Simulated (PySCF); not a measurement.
# H3Si(SH): NMR shifts at several levels of theory, part 1 of 2

How much do the NMR shifts of H3Si(SH) (`[SiH3]S`) depend on the level of theory, and what does each level cost?

Programs: PySCF 2.14.0, with density-fitted response routines of our own. Each step states its level of theory. These are calculated values for one molecule in the gas phase, unless marked as measured. Atoms are numbered from 0 throughout.

**Measured values to compare with.**

U. Herzog, Habilitationsschrift, TU Bergakademie Freiberg, 2002/2003 reports, for a solution: 29Si shift of Si0 against TMS -54.15 ppm.

How close the calculation comes is told below.

## (1) The starting structure

6 atoms, charge 0, multiplicity 1; geometry from: GFN2-xTB. The atoms were then displaced at random by about 0.03 Å, so the start is not that level's minimum.

Bonds of the start (Å): Si0–S1 2.10, Si0–H2 1.41, Si0–H3 1.50, Si0–H4 1.46, S1–H5 1.30.

## (2) Geometry optimisation at PBE0-D3(BJ)/def2-SVP

The job: settings as JSON, then the geometry in Å.

```
{"job": {"xc": "PBE0", "basis": "def2-SVP", "d3": "d3bj", "grid": 1, "shake": 0.03, "kind": "geom"}, "charge": 0, "multiplicity": 1}
Si    -0.519400    -0.084670     0.017310
S      1.383990     0.771090    -0.233450
H     -0.741880    -0.560070     1.326350
H     -1.321130     1.162590    -0.215930
H     -0.780480    -1.061830    -1.036110
H      2.048270    -0.319140     0.029410
```

Run with:

```bash
> OMP_NUM_THREADS=1 python probes_run.py task.json out
```

One launch serves the whole session: the jobs run in the order shown.

The program printed:

```text
step   0  E = -689.61492814  max force = 0.030245
step   1  E = -689.62158200  max force = 0.003857
step   2  E = -689.62176940  max force = 0.001179
step   3  E = -689.62180075  max force = 0.000126
step   4  E = -689.62180223  max force = 0.000104
optimisation converged
```

It took 5.5 s on 1 thread of Intel Xeon Platinum 8259CL at 2.50GHz, shared host; peak memory 0.26 GiB.

Step by step:

```
step  energy from step 0 (eV)  largest force component (eV/Å)
   0                   0.0000                          1.5553
   1                  -0.1811                          0.1983
   2                  -0.1862                          0.0606
   3                  -0.1870                          0.0065
   4                  -0.1871                          0.0053
```

Close pairs (by a distance rule), those that changed most:

```
  bond  before (Å)  after (Å)  change (Å)
Si0–H2       1.410      1.494      +0.083
 S1–H5       1.303      1.351      +0.048
Si0–S1       2.102      2.148      +0.046
Si0–H4       1.460      1.494      +0.033
Si0–H3       1.501      1.490      -0.011
```

The end geometry stands in the next job.

```
                         at the end point                 value
  point group (found at 0.08 Å tolerance)                    Cs
rotational constants (GHz, main isotopes)  65.381, 6.232, 6.096
                        dipole moment (D)                  1.21
```

## (3) Shielding tensors: HF/pcSseg-2

The job: settings as JSON, then the geometry in Å.

```
{"job": {"kind": "nmr", "xc": "HF", "basis": "pcSseg-2", "pop": false}, "charge": 0, "multiplicity": 1}
Si    -0.516803    -0.010222    -0.014295
S      1.463780     0.798699    -0.210054
H     -0.747954    -0.586974     1.343872
H     -1.427519     1.148338    -0.233132
H     -0.793821    -1.068672    -1.031030
H      2.091688    -0.373198     0.032219
```

Level: GIAO HF/pcSseg-2 NMR shielding, non-relativistic, gas phase.

The program printed:

```text
final grid: 45160 points
cycle   1  E = -688.8086886695  dE = -2.171e-01  |g| = 2.866e-01  |ddm| = 1.685e+00
cycle   2  E = -688.8405745444  dE = -3.189e-02  |g| = 1.088e-01  |ddm| = 3.547e-01
cycle   3  E = -688.8441445810  dE = -3.570e-03  |g| = 3.130e-02  |ddm| = 1.136e-01
cycle   4  E = -688.8446972295  dE = -5.526e-04  |g| = 7.156e-03  |ddm| = 4.908e-02
cycle   5  E = -688.8447291496  dE = -3.192e-05  |g| = 1.856e-03  |ddm| = 1.168e-02
cycle   6  E = -688.8447318621  dE = -2.712e-06  |g| = 5.057e-04  |ddm| = 3.749e-03
cycle   7  E = -688.8447320520  dE = -1.899e-07  |g| = 8.803e-05  |ddm| = 1.130e-03
cycle   8  E = -688.8447320576  dE = -5.605e-09  |g| = 2.222e-05  |ddm| = 1.882e-04
cycle   9  E = -688.8447320580  dE = -3.731e-10  |g| = 5.748e-06  |ddm| = 5.033e-05
converged SCF energy = -688.8447320580

GIAO shielding tensors (ppm)
atom      isotropic    diamagn.    paramagn.     s11        s22        s33       span
  0 Si     435.911     874.146    -438.235    396.817    436.274    474.641     77.824
  1 S      778.213    1055.708    -277.495    643.356    732.414    958.868    315.512
  2 H       27.328      28.847      -1.519     23.671     25.502     32.812      9.141
  3 H       27.389      28.744      -1.355     24.307     25.198     32.662      8.355
  4 H       27.330      28.809      -1.478     23.680     25.496     32.815      9.134
  5 H       31.393      30.713       0.680     23.555     27.396     43.228     19.673
```

It took 3.1 s on 1 thread of Intel Xeon Platinum 8259CL at 2.50GHz, shared host; peak memory 0.5 GiB.

The references, computed at this level on geometries of the same kind, shield at (ppm): 1H TMS 31.68, 29Si TMS 383.0, 33S CS2 522. Their shielding less the atom's gives the shift. The references are single molecules in the gas phase. Atoms listed in one row are averaged.

```
     atoms                        environment  σ (ppm)  δ (ppm)  measured
H2, H3, H4  hydrogen on a silicon bonded to S    27.35     4.33         –
        H5  hydrogen on a sulfur bonded to Si    31.39     0.29         –
       Si0           silicon bonded to S, 3 H    435.9    -53.0     -54.1
        S1             sulfur bonded to Si, H      778     -256         –
```

Sources of the measured values: solution; U. Herzog, Habilitationsschrift, TU Bergakademie Freiberg, 2002/2003, against TMS.

## (4) NMR shieldings: LDA/pcSseg-2

The job, as its differences from that of step 3:

```diff
@@ -1,2 +1,2 @@
-{"job": {"kind": "nmr", "xc": "HF", "basis": "pcSseg-2", "pop": false}, "charge": 0, "multiplicity": 1}
+{"job": {"kind": "nmr", "xc": "LDA", "basis": "pcSseg-2", "pop": false}, "charge": 0, "multiplicity": 1}
 Si    -0.516803    -0.010222    -0.014295
```

With the program's defaults for keys left out, this is: GIAO LDA/pcSseg-2 NMR shielding, non-relativistic, gas phase.

The program printed:

```text
coarse grid: 5728 points
cycle   1  E = -687.5635925969  dE = -9.935e-02  |g| = 2.636e-01  |ddm| = 1.732e+00
cycle   2  E = -687.5482908235  dE =  1.530e-02  |g| = 3.423e-01  |ddm| = 6.038e-01
cycle   3  E = -687.5803983420  dE = -3.211e-02  |g| = 6.697e-02  |ddm| = 4.067e-01
cycle   4  E = -687.5812809540  dE = -8.826e-04  |g| = 1.415e-02  |ddm| = 7.170e-02
cycle   5  E = -687.5813440952  dE = -6.314e-05  |g| = 4.697e-03  |ddm| = 1.959e-02
cycle   6  E = -687.5813498694  dE = -5.774e-06  |g| = 8.816e-04  |ddm| = 4.622e-03
final grid: 45160 points
cycle   7  E = -687.5815346076  dE = -6.765e-06  |g| = 1.953e-03  |ddm| = 1.098e-02
cycle   8  E = -687.5815338080  dE =  7.995e-07  |g| = 2.355e-03  |ddm| = 3.838e-03
cycle   9  E = -687.5815352474  dE = -1.439e-06  |g| = 4.609e-04  |ddm| = 2.716e-03
cycle  10  E = -687.5815353003  dE = -5.289e-08  |g| = 7.886e-05  |ddm| = 4.442e-04
cycle  11  E = -687.5815353019  dE = -1.563e-09  |g| = 2.000e-05  |ddm| = 9.168e-05
cycle  12  E = -687.5815353020  dE = -1.430e-10  |g| = 3.200e-06  |ddm| = 2.664e-05
converged SCF energy = -687.5815353020

GIAO shielding tensors (ppm)
atom      isotropic    diamagn.    paramagn.     s11        s22        s33       span
  0 Si     365.220     879.395    -514.175    306.984    360.599    428.078    121.094
  1 S      751.648    1056.629    -304.981    633.293    700.957    920.694    287.401
  2 H       25.691      27.860      -2.169     21.909     23.854     31.309      9.400
  3 H       25.873      27.720      -1.846     23.010     23.767     30.843      7.833
  4 H       25.697      27.828      -2.131     21.924     23.851     31.316      9.392
  5 H       30.618      29.469       1.149     22.669     27.254     41.930     19.261
```

It took 7.5 s on 1 thread of Intel Xeon Platinum 8259CL at 2.50GHz, shared host; peak memory 0.5 GiB.

Key values: δ Si0 -62.2, S1 -268, H2 5.02, H5 0.15 ppm (means over like atoms).

## (5) Nuclear shieldings: PBE/pcSseg-2

The job, as its differences from that of step 4:

```diff
@@ -1,2 +1,2 @@
-{"job": {"kind": "nmr", "xc": "LDA", "basis": "pcSseg-2", "pop": false}, "charge": 0, "multiplicity": 1}
+{"job": {"kind": "nmr", "xc": "PBE", "basis": "pcSseg-2", "pop": false}, "charge": 0, "multiplicity": 1}
 Si    -0.516803    -0.010222    -0.014295
```

With the program's defaults for keys left out, this is: GIAO PBE/pcSseg-2 NMR shielding, non-relativistic, gas phase.

The program printed:

```text
coarse grid: 5728 points
cycle   1  E = -689.7855586531  dE = -9.834e-02  |g| = 2.389e-01  |ddm| = 1.755e+00
cycle   2  E = -689.7752229952  dE =  1.034e-02  |g| = 3.025e-01  |ddm| = 5.504e-01
cycle   3  E = -689.8002969054  dE = -2.507e-02  |g| = 5.543e-02  |ddm| = 3.574e-01
cycle   4  E = -689.8009899631  dE = -6.931e-04  |g| = 1.173e-02  |ddm| = 6.483e-02
cycle   5  E = -689.8010330872  dE = -4.312e-05  |g| = 4.069e-03  |ddm| = 1.663e-02
cycle   6  E = -689.8010373661  dE = -4.279e-06  |g| = 8.982e-04  |ddm| = 4.150e-03
final grid: 45160 points
cycle   7  E = -689.8119221748  dE = -2.530e-05  |g| = 5.200e-03  |ddm| = 1.766e-02
cycle   8  E = -689.8119162451  dE =  5.930e-06  |g| = 6.720e-03  |ddm| = 1.050e-02
cycle   9  E = -689.8119267948  dE = -1.055e-05  |g| = 8.363e-04  |ddm| = 7.199e-03
cycle  10  E = -689.8119270531  dE = -2.583e-07  |g| = 1.264e-04  |ddm| = 1.109e-03
cycle  11  E = -689.8119270569  dE = -3.776e-09  |g| = 4.481e-05  |ddm| = 1.412e-04
cycle  12  E = -689.8119270576  dE = -6.385e-10  |g| = 4.652e-06  |ddm| = 4.820e-05
converged SCF energy = -689.8119270576

GIAO shielding tensors (ppm)
atom      isotropic    diamagn.    paramagn.     s11        s22        s33       span
  0 Si     382.650     878.744    -496.094    329.429    378.953    439.568    110.139
  1 S      746.562    1056.679    -310.117    630.366    694.731    914.590    284.223
  2 H       26.275      28.496      -2.221     22.565     24.462     31.798      9.233
  3 H       26.482      28.374      -1.891     23.660     24.377     31.410      7.749
  4 H       26.281      28.460      -2.180     22.579     24.459     31.804      9.225
  5 H       31.204      30.096       1.108     23.410     27.872     42.330     18.920
```

Run time: 9 s. Hardware: 1 thread of Intel Xeon Platinum 8259CL at 2.50GHz, shared host; peak memory 0.5 GiB.

Key values: δ Si0 -59.2, S1 -249, H2 4.83, H5 -0.03 ppm (means over like atoms).

## (6) Nuclear shieldings: BLYP/pcSseg-2

The job, as its differences from that of step 5:

```diff
@@ -1,2 +1,2 @@
-{"job": {"kind": "nmr", "xc": "PBE", "basis": "pcSseg-2", "pop": false}, "charge": 0, "multiplicity": 1}
+{"job": {"kind": "nmr", "xc": "BLYP", "basis": "pcSseg-2", "pop": false}, "charge": 0, "multiplicity": 1}
 Si    -0.516803    -0.010222    -0.014295
```

Method: GIAO BLYP/pcSseg-2 NMR shielding, non-relativistic, gas phase.

The program printed:

```text
coarse grid: 5728 points
cycle   1  E = -690.1060733623  dE = -1.007e-01  |g| = 2.559e-01  |ddm| = 1.752e+00
cycle   2  E = -690.0916792149  dE =  1.439e-02  |g| = 3.440e-01  |ddm| = 6.102e-01
cycle   3  E = -690.1234723891  dE = -3.179e-02  |g| = 5.410e-02  |ddm| = 3.961e-01
cycle   4  E = -690.1241679573  dE = -6.956e-04  |g| = 1.184e-02  |ddm| = 6.624e-02
cycle   5  E = -690.1242117300  dE = -4.377e-05  |g| = 4.716e-03  |ddm| = 1.796e-02
cycle   6  E = -690.1242174863  dE = -5.756e-06  |g| = 1.083e-03  |ddm| = 4.845e-03
final grid: 45160 points
cycle   7  E = -690.1327947253  dE = -1.192e-05  |g| = 2.387e-03  |ddm| = 1.027e-02
cycle   8  E = -690.1327938909  dE =  8.344e-07  |g| = 2.816e-03  |ddm| = 4.911e-03
cycle   9  E = -690.1327960039  dE = -2.113e-06  |g| = 3.997e-04  |ddm| = 2.945e-03
cycle  10  E = -690.1327960419  dE = -3.796e-08  |g| = 5.561e-05  |ddm| = 3.961e-04
cycle  11  E = -690.1327960423  dE = -3.902e-10  |g| = 2.604e-05  |ddm| = 7.177e-05
converged SCF energy = -690.1327960423

GIAO shielding tensors (ppm)
atom      isotropic    diamagn.    paramagn.     s11        s22        s33       span
  0 Si     369.766     878.166    -508.400    316.552    365.258    427.487    110.934
  1 S      720.480    1056.837    -336.357    600.768    665.855    894.816    294.049
  2 H       26.525      28.677      -2.152     22.866     24.756     31.952      9.087
  3 H       26.774      28.579      -1.804     24.019     24.683     31.622      7.603
  4 H       26.529      28.641      -2.112     22.878     24.752     31.957      9.078
  5 H       31.539      30.426       1.113     23.945     28.398     42.275     18.330
```

It took 8.7 s on 1 thread of Intel Xeon Platinum 8259CL at 2.50GHz, shared host; peak memory 0.5 GiB.

Key values: δ Si0 -60.1, S1 -232, H2 4.77, H5 -0.16 ppm (means over like atoms).

## (7) NMR shieldings: BP86/pcSseg-2

The job, as its differences from that of step 6:

```diff
@@ -1,2 +1,2 @@
-{"job": {"kind": "nmr", "xc": "BLYP", "basis": "pcSseg-2", "pop": false}, "charge": 0, "multiplicity": 1}
+{"job": {"kind": "nmr", "xc": "BP86", "basis": "pcSseg-2", "pop": false}, "charge": 0, "multiplicity": 1}
 Si    -0.516803    -0.010222    -0.014295
```

Level: GIAO BP86/pcSseg-2 NMR shielding, non-relativistic, gas phase.

The program printed:

```text
coarse grid: 5728 points
cycle   1  E = -690.1887272146  dE = -9.855e-02  |g| = 2.426e-01  |ddm| = 1.749e+00
cycle   2  E = -690.1774151792  dE =  1.131e-02  |g| = 3.141e-01  |ddm| = 5.595e-01
cycle   3  E = -690.2041706033  dE = -2.676e-02  |g| = 5.238e-02  |ddm| = 3.632e-01
cycle   4  E = -690.2047963536  dE = -6.258e-04  |g| = 1.200e-02  |ddm| = 6.313e-02
cycle   5  E = -690.2048413175  dE = -4.496e-05  |g| = 4.140e-03  |ddm| = 1.690e-02
cycle   6  E = -690.2048457779  dE = -4.460e-06  |g| = 9.058e-04  |ddm| = 4.157e-03
final grid: 45160 points
cycle   7  E = -690.2167195741  dE = -1.786e-05  |g| = 2.198e-03  |ddm| = 1.229e-02
cycle   8  E = -690.2167196584  dE = -8.425e-08  |g| = 1.672e-03  |ddm| = 2.785e-03
cycle   9  E = -690.2167200612  dE = -4.028e-07  |g| = 4.788e-04  |ddm| = 1.816e-03
cycle  10  E = -690.2167201295  dE = -6.831e-08  |g| = 1.211e-04  |ddm| = 6.430e-04
cycle  11  E = -690.2167201344  dE = -4.931e-09  |g| = 3.556e-05  |ddm| = 1.592e-04
cycle  12  E = -690.2167201347  dE = -3.288e-10  |g| = 6.208e-06  |ddm| = 3.736e-05
converged SCF energy = -690.2167201347

GIAO shielding tensors (ppm)
atom      isotropic    diamagn.    paramagn.     s11        s22        s33       span
  0 Si     380.323     878.805    -498.483    327.434    376.889    436.645    109.211
  1 S      742.145    1056.851    -314.706    624.515    689.793    912.127    287.613
  2 H       26.343      28.536      -2.193     22.654     24.522     31.852      9.198
  3 H       26.555      28.402      -1.847     23.731     24.458     31.475      7.745
  4 H       26.348      28.500      -2.152     22.667     24.518     31.857      9.190
  5 H       31.289      30.139       1.149     23.524     27.968     42.375     18.851
```

It took 9.2 s on 1 thread of Intel Xeon Platinum 8259CL at 2.50GHz, shared host; peak memory 0.5 GiB.

Key values: δ Si0 -58.3, S1 -247, H2 4.82, H5 -0.05 ppm (means over like atoms).

## (8) NMR shieldings: OPBE/pcSseg-2

The job, as its differences from that of step 7:

```diff
@@ -1,2 +1,2 @@
-{"job": {"kind": "nmr", "xc": "BP86", "basis": "pcSseg-2", "pop": false}, "charge": 0, "multiplicity": 1}
+{"job": {"kind": "nmr", "xc": "OPBE", "basis": "pcSseg-2", "pop": false}, "charge": 0, "multiplicity": 1}
 Si    -0.516803    -0.010222    -0.014295
```

Level: GIAO OPBE/pcSseg-2 NMR shielding, non-relativistic, gas phase.

The program printed:

```text
coarse grid: 5728 points
cycle   1  E = -690.0457067221  dE = -1.050e-01  |g| = 2.164e-01  |ddm| = 1.795e+00
cycle   2  E = -690.0384374377  dE =  7.269e-03  |g| = 2.751e-01  |ddm| = 5.443e-01
cycle   3  E = -690.0603014325  dE = -2.186e-02  |g| = 3.824e-02  |ddm| = 3.208e-01
cycle   4  E = -690.0606709242  dE = -3.695e-04  |g| = 1.266e-02  |ddm| = 5.447e-02
cycle   5  E = -690.0607199350  dE = -4.901e-05  |g| = 3.985e-03  |ddm| = 1.695e-02
cycle   6  E = -690.0607237581  dE = -3.823e-06  |g| = 1.086e-03  |ddm| = 3.990e-03
final grid: 45160 points
cycle   7  E = -690.0754773731  dE = -1.154e-04  |g| = 1.177e-02  |ddm| = 3.789e-02
cycle   8  E = -690.0754520835  dE =  2.529e-05  |g| = 1.399e-02  |ddm| = 2.429e-02
cycle   9  E = -690.0755029552  dE = -5.087e-05  |g| = 2.126e-03  |ddm| = 1.612e-02
cycle  10  E = -690.0755042248  dE = -1.270e-06  |g| = 5.497e-04  |ddm| = 2.692e-03
cycle  11  E = -690.0755043129  dE = -8.807e-08  |g| = 8.981e-05  |ddm| = 5.725e-04
cycle  12  E = -690.0755043146  dE = -1.641e-09  |g| = 2.280e-05  |ddm| = 8.895e-05
cycle  13  E = -690.0755043147  dE = -1.414e-10  |g| = 8.082e-06  |ddm| = 2.786e-05
converged SCF energy = -690.0755043147

GIAO shielding tensors (ppm)
atom      isotropic    diamagn.    paramagn.     s11        s22        s33       span
  0 Si     409.578     879.116    -469.538    360.058    406.996    461.681    101.623
  1 S      769.062    1057.134    -288.072    659.692    718.818    928.677    268.985
  2 H       26.391      28.725      -2.334     22.708     24.553     31.911      9.203
  3 H       26.564      28.593      -2.029     23.698     24.453     31.541      7.844
  4 H       26.396      28.685      -2.289     22.721     24.549     31.916      9.195
  5 H       31.115      30.042       1.073     23.228     27.578     42.540     19.312
```

Wall time 9.6 s (1 thread of Intel Xeon Platinum 8259CL at 2.50GHz, shared host); peak memory 0.5 GiB.

In short: δ Si0 -54.0, S1 -252, H2 4.75, H5 0.08 ppm (means over like atoms).

## (9) Nuclear shieldings: KT2/pcSseg-2

The job, as its differences from that of step 8:

```diff
@@ -1,2 +1,2 @@
-{"job": {"kind": "nmr", "xc": "OPBE", "basis": "pcSseg-2", "pop": false}, "charge": 0, "multiplicity": 1}
+{"job": {"kind": "nmr", "xc": "KT2", "basis": "pcSseg-2", "pop": false}, "charge": 0, "multiplicity": 1}
 Si    -0.516803    -0.010222    -0.014295
```

Level: GIAO KT2/pcSseg-2 NMR shielding, non-relativistic, gas phase.

The program printed:

```text
coarse grid: 5728 points
cycle   1  E = -695.7436646416  dE = -8.659e-02  |g| = 2.647e-01  |ddm| = 1.711e+00
cycle   2  E = -695.7301311515  dE =  1.353e-02  |g| = 3.418e-01  |ddm| = 6.244e-01
cycle   3  E = -695.7615462846  dE = -3.142e-02  |g| = 4.538e-02  |ddm| = 3.990e-01
cycle   4  E = -695.7622099885  dE = -6.637e-04  |g| = 1.269e-02  |ddm| = 6.494e-02
cycle   5  E = -695.7622584209  dE = -4.843e-05  |g| = 3.912e-03  |ddm| = 1.638e-02
cycle   6  E = -695.7622627357  dE = -4.315e-06  |g| = 6.317e-04  |ddm| = 3.705e-03
final grid: 45160 points
cycle   7  E = -695.7949712120  dE = -9.606e-05  |g| = 1.292e-02  |ddm| = 1.753e-02
cycle   8  E = -695.7949689780  dE =  2.234e-06  |g| = 8.691e-03  |ddm| = 1.185e-02
cycle   9  E = -695.7949787478  dE = -9.770e-06  |g| = 2.906e-03  |ddm| = 9.867e-03
cycle  10  E = -695.7949813794  dE = -2.632e-06  |g| = 3.114e-04  |ddm| = 3.190e-03
cycle  11  E = -695.7949814007  dE = -2.137e-08  |g| = 1.015e-04  |ddm| = 3.922e-04
cycle  12  E = -695.7949814038  dE = -3.073e-09  |g| = 2.758e-05  |ddm| = 1.244e-04
cycle  13  E = -695.7949814040  dE = -2.215e-10  |g| = 6.376e-06  |ddm| = 3.481e-05
converged SCF energy = -695.7949814040

GIAO shielding tensors (ppm)
atom      isotropic    diamagn.    paramagn.     s11        s22        s33       span
  0 Si     409.459     881.283    -471.824    358.381    406.157    463.839    105.457
  1 S      762.712    1058.682    -295.970    650.584    713.785    923.766    273.183
  2 H       26.352      28.513      -2.162     22.614     24.521     31.919      9.305
  3 H       26.549      28.346      -1.798     23.704     24.429     31.513      7.809
  4 H       26.357      28.474      -2.118     22.628     24.517     31.926      9.298
  5 H       31.203      30.197       1.007     23.357     27.831     42.422     19.065
```

It took 9.7 s on 1 thread of Intel Xeon Platinum 8259CL at 2.50GHz, shared host; peak memory 0.5 GiB.

This run: δ Si0 -58.5, S1 -237, H2 4.76, H5 -0.03 ppm (means over like atoms).

## (10) Shielding tensors: KT3/pcSseg-2

The job, as its differences from that of step 9:

```diff
@@ -1,2 +1,2 @@
-{"job": {"kind": "nmr", "xc": "KT2", "basis": "pcSseg-2", "pop": false}, "charge": 0, "multiplicity": 1}
+{"job": {"kind": "nmr", "xc": "KT3", "basis": "pcSseg-2", "pop": false}, "charge": 0, "multiplicity": 1}
 Si    -0.516803    -0.010222    -0.014295
```

Level: GIAO KT3/pcSseg-2 NMR shielding, non-relativistic, gas phase.

The program printed:

```text
coarse grid: 5728 points
cycle   1  E = -695.2464806610  dE = -9.662e-02  |g| = 2.624e-01  |ddm| = 1.745e+00
cycle   2  E = -695.2342882649  dE =  1.219e-02  |g| = 3.341e-01  |ddm| = 6.346e-01
cycle   3  E = -695.2649712762  dE = -3.068e-02  |g| = 4.274e-02  |ddm| = 3.937e-01
cycle   4  E = -695.2655768373  dE = -6.056e-04  |g| = 1.244e-02  |ddm| = 6.289e-02
cycle   5  E = -695.2656232504  dE = -4.641e-05  |g| = 3.943e-03  |ddm| = 1.612e-02
cycle   6  E = -695.2656275778  dE = -4.327e-06  |g| = 7.242e-04  |ddm| = 3.752e-03
final grid: 45160 points
cycle   7  E = -695.2960731259  dE = -1.080e-04  |g| = 1.194e-02  |ddm| = 1.773e-02
cycle   8  E = -695.2960744671  dE = -1.341e-06  |g| = 6.482e-03  |ddm| = 7.473e-03
cycle   9  E = -695.2960780863  dE = -3.619e-06  |g| = 2.563e-03  |ddm| = 6.697e-03
cycle  10  E = -695.2960800235  dE = -1.937e-06  |g| = 2.709e-04  |ddm| = 2.923e-03
cycle  11  E = -695.2960800448  dE = -2.133e-08  |g| = 5.371e-05  |ddm| = 3.535e-04
cycle  12  E = -695.2960800456  dE = -8.035e-10  |g| = 2.540e-05  |ddm| = 8.091e-05
converged SCF energy = -695.2960800456

GIAO shielding tensors (ppm)
atom      isotropic    diamagn.    paramagn.     s11        s22        s33       span
  0 Si     413.802     880.322    -466.520    365.284    410.639    465.483    100.198
  1 S      755.146    1058.609    -303.463    644.615    704.612    916.212    271.597
  2 H       26.678      28.891      -2.213     23.010     24.878     32.145      9.134
  3 H       26.887      28.749      -1.862     24.076     24.772     31.813      7.737
  4 H       26.682      28.849      -2.167     23.023     24.873     32.150      9.127
  5 H       31.432      30.471       0.962     23.702     28.078     42.517     18.815
```

Wall time 9.6 s (1 thread of Intel Xeon Platinum 8259CL at 2.50GHz, shared host); peak memory 0.5 GiB.

Key values: δ Si0 -55.6, S1 -229, H2 4.61, H5 -0.08 ppm (means over like atoms).

(Continued in part 2 of 2.)
